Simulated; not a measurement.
In the unnamed program at the r²SCAN level (PAW), MgSe in the rock salt structure (Fm-3m) relaxes to a = 5.472 Å. Se has 6 nearest neighbours from 2.74 Å (octahedral); Mg has 6 nearest neighbours from 2.74 Å (octahedral). Its formation energy from the elements is -1.46 eV/atom, with no fitted shifts.

The Kohn–Sham gap is 2.48 eV (indirect). The valence maximum lies at Γ and the conduction minimum at X (3 equivalent valleys). The screened hybrid HSE06 puts the gap at 2.66 eV. Gap from r²SCAN with spin–orbit coupling: 2.34 eV. The electron mass is 0.25, 0.25, 0.48 mₑ (principal values).

An equation-of-state fit gives a bulk modulus of 66.2 GPa. Bader charges are Se -1.69, Mg +1.69 e.

Measured, for comparison: a (Å) 5.460 [room temperature; as given in M J Lucero, T M Henderson, G E Scuseria, Journal of Physics Condensed Matter (2012), arXiv:1111.4515] against 5.472; ΔH_f (eV/atom) -1.52 [room temperature; 298 K; as given in Yubo Zhang, Daniil A. Kitchaev, Julia Yang et al., npj Computational Materials (2018), doi:10.1038/s41524-018-0065-z] against -1.46. The calculation is for a static lattice.

The cell was relaxed with r²SCAN under the symmetry of its start. The references are the lowest solids computed at this level, not always the standard phases. Scalar-relativistic: spin–orbit coupling is off unless named, which matters more the heavier the elements.

Potentials: the later of the program's two PAW sets.
